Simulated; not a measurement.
Property card for K$_{2}$O

K2O:
```yaml
crystal:
  lattice:
    - [0.00000, 3.09150, 3.09150]
    - [3.09150, 0.00000, 3.09150]
    - [3.09150, 3.09150, 0.00000]
  atoms:
    - { symbol: K, position: [0.75000, 0.75000, 0.75000] }
    - { symbol: K, position: [0.25000, 0.25000, 0.25000] }
    - { symbol: O, position: [0.00000, 0.00000, 0.00000] }
```

Space group Fm-3m (No. 225), anti-fluorite; conventional cell a = b = c = 6.1830 Å, α = β = γ = 90.00°.

Method: the unnamed program at the LDA level (PAW). Geometry: relaxed at this level of theory. Other levels are named where they apply.

**Cell and energy**

Volume per atom: 19.70 Å³
Density: 2.65 g/cm³
Formation energy from the elements (no fitted shifts): -1.19 eV/atom

**Electronic structure**

* **Band gap**: 2.01 eV (indirect)
* **Valence-band maximum**: at X
* **Conduction-band minimum**: at Γ
* **Smallest direct gap on the standard path**: 2.69 eV
* **Electron effective mass**: 0.39 mₑ (isotropic)

**Mechanics**

Bulk modulus (Birch–Murnaghan fit): 38.0 GPa
Pressure derivative B′: 4.5
Elastic constants (relaxed ions, GPa): C11 = 75.0, C12 = 19.5, C44 = 11.3
Mechanical stability: stable (all eigenvalues of C positive)
Hill bulk and shear moduli: 38.0 and 16.3 GPa
Young's modulus: 42.9 GPa
Poisson's ratio: 0.31
Debye temperature from the elastic constants: 306 K

**Dielectric response**

- Electronic dielectric constant ε∞ (DFPT): 3.23
- Static dielectric constant ε0 (ions relaxed, cell fixed): 7.87
- Born charges (a third of the trace): K +1.01, O -2.01 e

**Phonons**

* **Highest zone-centre frequency (without LO–TO term)**: 234 cm⁻¹
* **Zone-centre stability**: no imaginary mode at Γ
* **Dynamical stability on the path**: stable (no imaginary branch)
* **Zero-point energy**: 32.3 meV/atom
* **Vibrational entropy at 300 K**: 32.8 J/(K·mol of atoms)

Measured values beside these (the calculation is for a static lattice, so differences also hold thermal and zero-point effects unless the basis says static lattice):

| quantity | measured | LDA | basis and source |
|---|---|---|---|
| a (Å) | 6.440 | 6.183 | temperature not stated; as given in Syrotyuk, Shved, Condensed Matter Physics (2015), arXiv:1510.06546 |
| ΔH_f (eV/atom) | -1.25 | -1.19 | room temperature; 298 K; as given in arXiv:1811.08952 |

Symmetry was held in the LDA relaxation. The references are the lowest solids computed at this level, not always the standard phases (solids in place of the gases).

Potentials: the later of the program's two PAW sets.
